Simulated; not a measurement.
**Equilibrium lattice constant a of some elemental metals**

Method: r²SCAN+SOC (plane waves, PAW). References are measured values corrected to a static lattice or taken at low temperature (these still hold zero-point motion). The table is a random draw of 6 from 8 solids with such references.

Values in Å.

| solid | reference | r²SCAN+SOC | error (%) |
|---|---|---|---|
| fcc Pb | 4.902 | ? | ? |
| fcc Pt | 3.913 | 3.942 | +0.74 |
| bcc Ba | 4.995 | 5.070 | +1.50 |
| bcc Cs | 6.039 | 6.271 | +3.84 |
| fcc Au | 4.062 | 4.111 | +1.21 |
| bcc Ta | 3.299 | 3.305 | +0.18 |

Problem. Estimate the withheld r²SCAN+SOC value.

Solution. The errors of the other rows run from +0.18 % to +3.84 %, with a median of +1.21 %; carried to the reference 4.902 it gives 4.961 Å. The run gives 5.002 Å (+2.04 %); the row was picked among those where that median comes within half of the row's own error. Over these 6 solids the mean error is +1.59 %, the mean absolute error 1.59 % (median 1.35 %), and the worst case bcc Cs at +3.84 %; the value is above the reference in 6 of 6 cases. Over all 8 the mean error is +1.27 % and the mean absolute error 1.27 % (median 0.97 %).

All these references are brought to a static lattice.

Differences are worked out from the printed values.

The program's density-functional and Hartree–Fock values are scalar-relativistic unless marked +SOC, with PAW data made under PBE.

Not in this set, of the elemental metals with a reference value in our tables and a result at some level: 19 for a reference at room or unstated temperature; 17 for no value at r²SCAN+SOC (not run, a failed fit, an unstable or unbound cell, or a value held back for tests). These can be a level's worst cases. Values held back for tests aren't counted. Layered and molecular crystals are counted apart. The metals Ce to Yb are counted apart.

References as tabulated in Csonka et al. (2009), arXiv:0903.4037; Mejia-Rodriguez and Trickey (2018), arXiv:1807.09216.

The program is a code for electronic structure.
